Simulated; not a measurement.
Rock-salt RbF was calculated with LDA (plane waves, PAW).

Numerical settings: plane-wave cutoff 520 eV, 10×10×10 k mesh, Fermi–Dirac smearing 0.01 eV, scalar-relativistic PAW data made under PBE.

Energies at three volumes about the minimum:

```json
[
 {"V (Å³/atom)": "19.980", "E − E_lowest (meV/atom)": "1.01"},
 {"V (Å³/atom)": "20.388", "E − E_lowest (meV/atom)": "0.00"},
 {"V (Å³/atom)": "20.796", "E − E_lowest (meV/atom)": "0.94"}
]
```

**Question.** Fit a parabola by hand: where is the minimum, what lattice constant follows, and what is the bulk modulus?

**Answer.** Slopes: (0.00 − 1.01)/(20.388 − 19.980) = -2.475 and (0.94 − 0.00)/(20.796 − 20.388) = 2.304 meV/Å³. Curvature E″ = 2 × (2.304 − (-2.475))/(20.796 − 19.980) = 11.713 meV/Å⁶. From the middle of the first interval, the slope vanishes at V0 = 20.1840 − (-2.475)/11.713 = 20.395 Å³/atom. B = V0 E″ = 20.395 × 11.713 meV/Å³ × 0.1602 GPa per meV/Å³ = 38.3 GPa. With 8 atoms in the cube, a = (8 × 20.395)^(1/3) = 5.464 Å. The full Birch–Murnaghan fit to all volumes gives V0 = 20.387 Å³/atom and B0 = 38.3 GPa.

Measured, for comparison: bulk modulus 30.1 GPa (4 K, zero-point motion not removed; as tabulated in Doll and Stoll (1998), arXiv:cond-mat/9801031). Computed (rounded) less measured: bulk modulus +27 %.

The program is a code for electronic structure.
